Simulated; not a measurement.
**PH4 (doublet): one geometry, many settings at distance P1–H2 = 2.054 Å**

Aim: run PH4 (doublet) at one geometry under a spread of methods and options, and see what each costs and gives.

The runs use an electronic-structure code, Gaussian basis; the settings change from run to run.

15 further runs of the same task are left out: 11 that didn't finish, 4 set aside as unsound or not needed.

## Step 1: The system

The geometry derives from a PBE0/def2-TZVP stationary point (not a proven minimum). One bond is set to the value named and the two fragments are kept rigid.

5 atoms, charge 0, spin multiplicity 2.

Atoms are counted from 1 here; the program's logs count them from 0.

Bond lengths: P1–H3 1.410 Å, P1–H4 1.410 Å, P1–H5 1.519 Å. Angles: H3–P1–H4 99.8°, H3–P1–H5 92.8°, H4–P1–H5 92.8°.

## Step 2: CCSD(T) on ROHF/def2-TZVP

File in.yaml:

```yaml
crystal:
  periodic: [false, false, false]
  atoms:
    - {symbol: P, position_ang: [0.044451, 0.000000, 0.015357]}
    - {symbol: H, position_ang: [0.201229, 0.000000, -2.032651]}
    - {symbol: H, position_ang: [-0.863806, 1.078238, 0.015357]}
    - {symbol: H, position_ang: [-0.863806, -1.078238, 0.015357]}
    - {symbol: H, position_ang: [0.160401, 0.000000, 1.530025]}
basis:
  gaussian: {orbitals: def2-TZVP}
magnetization: {spin_polarized: false, initial_magnetization: 1}
hamiltonian: {pseudopotentials: {relativity: scalar}}
correlation: {method: ccsd_t, electrons: outside_noble_gas}
scf: {omitted_lower_state_checks: [cluster_reference]}
```

Launch:

```
$ dft run in.yaml --threads 1 --pin off --events-out ev --progress --plain --max-ram 2393MiB
```

The program printed:

```text
Functional definition: HF
  name "HF"
  cite "Fock, Z. Phys. 61, 126 (1930) doi:10.1007/BF01340294"
  parent pbe
  exchange = exact_x
  correlation = 0
these checks for a lower state are left out or cut short: cluster_reference
417 factors; integrals over basis functions are off by at most 1.4e-3 eV
mean field evaluation 1: about -9351.3846 eV, gradient 9.6e0 eV
mean field evaluation 2: about -9351.3935 eV, gradient 9.6e0 eV
mean field evaluation 4: about -9352.3119 eV, gradient 1.5e0 eV
mean field evaluation 8: about -9352.3988 eV, gradient 1.4e-1 eV
mean field -9352.39904188 eV, -343.6943255054 hartree, gradient 5.8e-6 eV, S^2 0.750000; 0 other end points of the search recorded, 0 dependent functions left out
5 core orbitals not correlated: weight in the atoms' cores, before any rotation towards them, 1.000 or more for the frozen orbitals, at most 0.000 for the correlated occupied ones
reference -9352.39904188 eV, -343.6943255054 hartree; 5, 4 occupied and 51, 52 virtual orbitals, 417 factors
second order -4.53474838 eV of doubles, -0.06225473 eV of singles
cycle   1  -5.22647185 eV  change   -6.3e-1 eV  update   6.8e-2
cycle   2  -5.48338926 eV  change   -2.6e-1 eV  update   3.0e-2
cycle   3  -5.51732492 eV  change   -3.4e-2 eV  update   1.5e-2
cycle   4  -5.52303887 eV  change   -5.7e-3 eV  update   8.2e-3
cycle   5  -5.52616078 eV  change   -3.1e-3 eV  update   3.3e-3
cycle   6  -5.52738440 eV  change   -1.2e-3 eV  update   1.0e-3
cycle   7  -5.52798086 eV  change   -6.0e-4 eV  update   4.2e-4
cycle   8  -5.52800797 eV  change   -2.7e-5 eV  update   1.7e-4
cycle   9  -5.52800324 eV  change    4.7e-6 eV  update   6.1e-5
cycle  10  -5.52802311 eV  change   -2.0e-5 eV  update   2.3e-5
cycle  11  -5.52802257 eV  change    5.4e-7 eV  update   9.9e-6
perturbative correction -0.18809047 eV, -0.0069121973 hartree
Total energy: -9358.11515492 eV, -343.9043887850 hartree
Relativity: scalar
Checks for a lower state left out: cluster_reference
```

It took 2.5 s on 1 thread of Intel Xeon Platinum 8259CL at 2.50GHz, shared host.

From the report: correlation -5.7161 eV; T1 0.036; largest double amplitude 0.05.

## Step 3: CCSDT(Q)/B/6-31G

File in.yaml:

```yaml
crystal:
  periodic: [false, false, false]
  atoms:
    - {symbol: P, position_ang: [0.044451, 0.000000, 0.015357]}
    - {symbol: H, position_ang: [0.201229, 0.000000, -2.032651]}
    - {symbol: H, position_ang: [-0.863806, 1.078238, 0.015357]}
    - {symbol: H, position_ang: [-0.863806, -1.078238, 0.015357]}
    - {symbol: H, position_ang: [0.160401, 0.000000, 1.530025]}
basis:
  gaussian: {orbitals: 6-31G, point_charges: [{charge: -0.50, position_ang: [4.283, -0.018, 0.832]}]}
magnetization: {spin_polarized: true, initial_magnetization: 1}
hamiltonian: {xc: {name: PBE0}, pseudopotentials: {relativity: none}}
correlation: {method: ccsdt_q_b, electrons: valence}
```

The command is unchanged.

The program printed:

```text
Functional definition: PBE0
  name "PBE0"
  cite "Adamo & Barone, J. Chem. Phys. 110, 6158 (1999) doi:10.1063/1.478522"
  cite "Perdew, Burke & Ernzerhof, Phys. Rev. Lett. 77, 3865 (1996) doi:10.1103/PhysRevLett.77.3865"
  parent pbe
  parameter a = 0.25
  parameter kappa = 0.804
  parameter beta = 0.06672455060314922
  exchange = (1 - a)*pbe_x(kappa = kappa, mu = beta*pi^2/3) + a*exact_x
  correlation = pbe_c(beta = beta)
449 factors; integrals over basis functions are off by at most 1.7e-7 eV
mean field evaluation 1: about -9345.2344 eV, gradient 3.4e0 eV
mean field evaluation 2: about -9345.2311 eV, gradient 3.4e0 eV
mean field evaluation 4: about -9345.4408 eV, gradient 7.2e-1 eV
mean field evaluation 8: about -9345.4528 eV, gradient 2.0e-2 eV
mean field evaluation 16: about -9345.4528 eV, gradient 2.9e-6 eV
mean field -9345.45276740 eV, -343.4390546264 hartree, gradient 2.9e-6 eV, S^2 0.761348; 0 other end points of the search recorded, 0 dependent functions left out
5 core orbitals not correlated: weight in the atoms' cores, before any rotation towards them, 1.000 or more for the frozen orbitals, at most 0.000 for the correlated occupied ones
reference -9329.90682943 eV, -342.8677519437 hartree; 5, 4 occupied and 11, 12 virtual orbitals, 449 factors
second order -1.90561327 eV of doubles, -0.12285086 eV of singles
cycle   1  -2.44836857 eV  change   -4.3e-1 eV  update   5.6e-2
cycle   2  -2.67492267 eV  change   -2.3e-1 eV  update   2.4e-2
cycle   3  -2.68873045 eV  change   -1.4e-2 eV  update   7.4e-3
cycle   4  -2.69277439 eV  change   -4.0e-3 eV  update   3.4e-3
cycle   5  -2.69299899 eV  change   -2.2e-4 eV  update   1.6e-3
cycle   6  -2.69375831 eV  change   -7.6e-4 eV  update   7.6e-4
cycle   7  -2.69403177 eV  change   -2.7e-4 eV  update   2.4e-4
cycle   8  -2.69402270 eV  change    9.1e-6 eV  update   1.0e-4
cycle   9  -2.69402507 eV  change   -2.4e-6 eV  update   3.1e-5
cycle  10  -2.69403712 eV  change   -1.2e-5 eV  update   1.2e-5
cycle  11  -2.69403839 eV  change   -1.3e-6 eV  update   5.2e-6
cycle  12  -2.69403786 eV  change    5.3e-7 eV  update   2.4e-6
cycle  13  -2.69403629 eV  change    1.6e-6 eV  update   1.1e-6
cycle  14  -2.69403643 eV  change   -1.5e-7 eV  update   4.2e-7
perturbative correction -0.00185574 eV, -0.0000681970 hartree
Total energy: -9332.60272160 eV, -342.9668241536 hartree
```

Run time: 3.2 s. Hardware: 1 thread of Intel Xeon Platinum 8259CL at 2.50GHz, shared host.

From the report: ⟨S²⟩ of the determinant 0.761 (pure doublet: 0.75); correlation -2.6959 eV; T1 0.015; largest double amplitude 0.07. The orbitals are Kohn-Sham ones, so correlation energy and T1 don't compare with those on Hartree-Fock orbitals.

## Step 4: CCSDT on ROHF/def2-SVP

File in.yaml:

```yaml
crystal:
  periodic: [false, false, false]
  atoms:
    - {symbol: P, position_ang: [0.044451, 0.000000, 0.015357]}
    - {symbol: H, position_ang: [0.201229, 0.000000, -2.032651]}
    - {symbol: H, position_ang: [-0.863806, 1.078238, 0.015357]}
    - {symbol: H, position_ang: [-0.863806, -1.078238, 0.015357]}
    - {symbol: H, position_ang: [0.160401, 0.000000, 1.530025]}
basis:
  gaussian: {orbitals: def2-SVP, point_charges: [{charge: 1.00, position_ang: [4.787, -0.544, -0.348]}]}
magnetization: {spin_polarized: false, initial_magnetization: 1}
correlation: {method: ccsdt, electrons: outside_noble_gas}
output: {forces: true}
```

Launched as before.

The program printed:

```text
Functional definition: HF
  name "HF"
  cite "Fock, Z. Phys. 61, 126 (1930) doi:10.1007/BF01340294"
  parent pbe
  exchange = exact_x
  correlation = 0
651 factors; integrals over basis functions are off by at most 2.1e-7 eV
mean field evaluation 1: about -9328.4478 eV, gradient 9.7e0 eV
mean field evaluation 2: about -9328.4630 eV, gradient 9.7e0 eV
mean field evaluation 4: about -9329.3141 eV, gradient 1.4e0 eV
mean field evaluation 8: about -9329.4000 eV, gradient 8.3e-2 eV
mean field evaluation 16: about -9329.3622 eV, gradient 9.3e-1 eV
mean field -9329.40006017 eV, -342.8491285168 hartree, gradient 1.8e-6 eV, S^2 0.750000; 0 other end points of the search recorded, 0 dependent functions left out
5 core orbitals not correlated: weight in the atoms' cores, before any rotation towards them, 1.000 or more for the frozen orbitals, at most 0.000 for the correlated occupied ones
reference -9329.40006017 eV, -342.8491285168 hartree; 5, 4 occupied and 28, 29 virtual orbitals, 651 factors
second order -3.77972011 eV of doubles, -0.05774580 eV of singles
cycle   1  -4.43260237 eV  change   -5.9e-1 eV  update   6.8e-2
cycle   2  -4.78138405 eV  change   -3.5e-1 eV  update   3.3e-2
cycle   3  -4.83259122 eV  change   -5.1e-2 eV  update   1.6e-2
cycle   4  -4.84068629 eV  change   -8.1e-3 eV  update   1.0e-2
cycle   5  -4.84499204 eV  change   -4.3e-3 eV  update   4.1e-3
cycle   6  -4.84529756 eV  change   -3.1e-4 eV  update   1.6e-3
cycle   7  -4.84691767 eV  change   -1.6e-3 eV  update   6.8e-4
cycle   8  -4.84721753 eV  change   -3.0e-4 eV  update   2.5e-4
cycle   9  -4.84710074 eV  change    1.2e-4 eV  update   1.0e-4
cycle  10  -4.84714858 eV  change   -4.8e-5 eV  update   4.0e-5
cycle  11  -4.84718342 eV  change   -3.5e-5 eV  update   2.0e-5
cycle  12  -4.84717945 eV  change    4.0e-6 eV  update   8.8e-6
cycle  13  -4.84716833 eV  change    1.1e-5 eV  update   4.5e-6
cycle  14  -4.84716237 eV  change    6.0e-6 eV  update   1.9e-6
cycle  15  -4.84716233 eV  change    3.8e-8 eV  update   8.9e-7
the calculation of the forces begins
mean field evaluation 32: about -9329.4001 eV, gradient 1.8e-6 eV
Total energy: -9334.24722250 eV, -343.0272584468 hartree
Atom 0 at     0.044451     0.000000     0.015357 Å, force     0.473098    -0.004665     1.178123 eV/Å
Atom 1 at     0.201229     0.000000    -2.032651 Å, force    -0.027637    -0.002960     0.282327 eV/Å
Atom 2 at    -0.863806     1.078238     0.015357 Å, force    -0.163208    -0.042642    -0.139374 eV/Å
Atom 3 at    -0.863806    -1.078238     0.015357 Å, force    -0.188496     0.038158    -0.128084 eV/Å
Atom 4 at     0.160401     0.000000     1.530025 Å, force    -0.020447    -0.001320    -1.172115 eV/Å
Dipole moment:    -0.253980     0.013978     0.172038 e Å
```

It took 50 s on 1 thread of Intel Xeon Platinum 8259CL at 2.50GHz, shared host; peak memory 0.55 GiB.

From the report: correlation -4.8472 eV; T1 0.034; largest double amplitude 0.07.

## Step 5: CCSDT(Q) on ROHF/def2-mTZVP

in.yaml: that of step 4 with these lines changed.

```diff
@@ -9,5 +9,5 @@
 basis:
-  gaussian: {orbitals: def2-SVP, point_charges: [{charge: 1.00, position_ang: [4.787, -0.544, -0.348]}]}
+  gaussian: {orbitals: def2-mTZVP}
 magnetization: {spin_polarized: false, initial_magnetization: 1}
-correlation: {method: ccsdt, electrons: outside_noble_gas}
+correlation: {method: ccsdt_q, electrons: outside_noble_gas}
 output: {forces: true}
```

Same command.

The program printed:

```text
Functional definition: HF
  name "HF"
  cite "Fock, Z. Phys. 61, 126 (1930) doi:10.1007/BF01340294"
  parent pbe
  exchange = exact_x
  correlation = 0
593 factors; integrals over basis functions are off by at most 1.9e-7 eV
mean field evaluation 1: about -9331.0646 eV, gradient 9.5e0 eV
mean field evaluation 2: about -9331.0671 eV, gradient 9.5e0 eV
mean field evaluation 4: about -9331.9796 eV, gradient 1.4e0 eV
mean field evaluation 8: about -9332.0660 eV, gradient 8.8e-2 eV
mean field evaluation 16: about -9332.0378 eV, gradient 9.6e-1 eV
mean field -9332.06605149 eV, -342.9471018906 hartree, gradient 2.7e-6 eV, S^2 0.750000; 0 other end points of the search recorded, 0 dependent functions left out
5 core orbitals not correlated: weight in the atoms' cores, before any rotation towards them, 1.000 or more for the frozen orbitals, at most 0.000 for the correlated occupied ones
reference -9332.06605149 eV, -342.9471018906 hartree; 5, 4 occupied and 24, 25 virtual orbitals, 593 factors
second order -3.05029882 eV of doubles, -0.05818734 eV of singles
cycle   1  -3.63629262 eV  change   -5.3e-1 eV  update   7.0e-2
cycle   2  -3.98061625 eV  change   -3.4e-1 eV  update   3.4e-2
cycle   3  -4.04357119 eV  change   -6.3e-2 eV  update   1.7e-2
cycle   4  -4.05597125 eV  change   -1.2e-2 eV  update   1.0e-2
cycle   5  -4.06046964 eV  change   -4.5e-3 eV  update   4.1e-3
cycle   6  -4.06038280 eV  change    8.7e-5 eV  update   1.5e-3
cycle   7  -4.06225362 eV  change   -1.9e-3 eV  update   6.5e-4
cycle   8  -4.06236352 eV  change   -1.1e-4 eV  update   2.3e-4
cycle   9  -4.06225214 eV  change    1.1e-4 eV  update   1.1e-4
cycle  10  -4.06230099 eV  change   -4.9e-5 eV  update   5.0e-5
cycle  11  -4.06233621 eV  change   -3.5e-5 eV  update   2.7e-5
cycle  12  -4.06233123 eV  change    5.0e-6 eV  update   1.2e-5
cycle  13  -4.06231651 eV  change    1.5e-5 eV  update   5.4e-6
cycle  14  -4.06231003 eV  change    6.5e-6 eV  update   2.1e-6
cycle  15  -4.06231064 eV  change   -6.1e-7 eV  update   9.6e-7
cycle  16  -4.06231157 eV  change   -9.3e-7 eV  update   3.9e-7
perturbative correction -0.00212099 eV, -0.0000779448 hartree
the calculation of the forces begins
mean field evaluation 32: about -9332.0629 eV, gradient 3.3e-2 eV
Total energy: -9336.13048404 eV, -343.0964670319 hartree
Atom 0 at     0.044451     0.000000     0.015357 Å, force     0.638188    -0.000000     1.115989 eV/Å
Atom 1 at     0.201229     0.000000    -2.032651 Å, force    -0.027857     0.000000     0.117744 eV/Å
Atom 2 at    -0.863806     1.078238     0.015357 Å, force    -0.322873     0.034113    -0.114861 eV/Å
Atom 3 at    -0.863806    -1.078238     0.015357 Å, force    -0.322873    -0.034113    -0.114861 eV/Å
Atom 4 at     0.160401     0.000000     1.530025 Å, force     0.035415     0.000000    -1.004011 eV/Å
Dipole moment:    -0.143564     0.000000     0.168847 e Å
```

It took 76 s on 1 thread of Intel Xeon Platinum 8259CL at 2.50GHz, shared host; peak memory 0.69 GiB.

From the report: correlation -4.0644 eV; T1 0.034; largest double amplitude 0.06.

## Step 6: All runs side by side

```csv
level,correlated,functions,energy (eV),time
CCSD(T) on ROHF/def2-TZVP (relativity set),outside noble gas,61,-9358.1152,2.5 s
"CCSDT(Q)/B/6-31G (beside a point charge, on PBE0 orbitals)",valence,21,-9332.6027,3.2 s
CCSDT on ROHF/def2-SVP (beside a point charge),outside noble gas,38,-9334.2472,50 s
CCSDT(Q) on ROHF/def2-mTZVP,outside noble gas,34,-9336.1305,76 s
```

## Step 7: What came out

```
quantity                                              value
    runs                                                  4
quickest  CCSD(T) on ROHF/def2-TZVP (relativity set), 2.5 s
 slowest                  CCSDT(Q) on ROHF/def2-mTZVP, 76 s
```

Total energies in different bases, with other cores or another treatment of relativity can't be set against each other. CCSDT(Q) on ROHF/def2-mTZVP took 31 times as long as CCSD(T) on ROHF/def2-TZVP (relativity set); the jobs differ in more than the method.
